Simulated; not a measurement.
In plane-wave PAW PBEsol, Mg in the hcp (Mg type) structure (P6_3/mmc) relaxes to a = 3.189 Å, c = 5.108 Å. Mg has 12 nearest neighbours from 3.15 Å (anticuboctahedral).

Electronic character: metallic (no gap).

An equation-of-state fit gives a bulk modulus of 37.2 GPa. The relaxed-ion elastic constants in GPa are C11 = 60.9, C12 = 28.7, C13 = 21.6, C33 = 72.3, C44 = 19.0. The elastic constants imply a Debye temperature near 380 K. The highest mode at Γ lies at 257 cm^-1.

Measured, for comparison: V (Å³/atom) 22.65 [static lattice; 0 K; as given in K. Lejaeghere, V. Van Speybroeck, G. Van Oost et al., Critical reviews in solid state and materials sciences (2013), arXiv:1204.2733] against 22.49; B₀ (GPa) 38.6 [static lattice; 0 K; as given in K. Lejaeghere, V. Van Speybroeck, G. Van Oost et al., Critical reviews in solid state and materials sciences (2013), arXiv:1204.2733] against 37.2; C11 (GPa) 63.5 [0 K or low temperature; 0 K; as given in arXiv:2305.03577] against 60.9. The calculation is for a static lattice.

The cell was relaxed with PBEsol under the symmetry of its start; of distortions, only those at the zone centre were tested. As this level gives no gap, shear constants depend on the k-mesh and smearing (Fermi–Dirac, 0.1 eV here). As this level gives no gap, phonon frequencies hold no LO–TO term and depend on the k-mesh and smearing (Fermi–Dirac, 0.1 eV here). Axis ratios of metals converge slowly with the k-mesh, so a and c are less sure than the volume. On the denser mesh and wider smearing of the elastic run this cell carries a stress of 0.5 GPa.

Potentials: the earlier of the program's two PAW sets. The files were generated under PBE; for other functionals the program regenerates the frozen cores, and for LDA and PBEsol the local potential too.
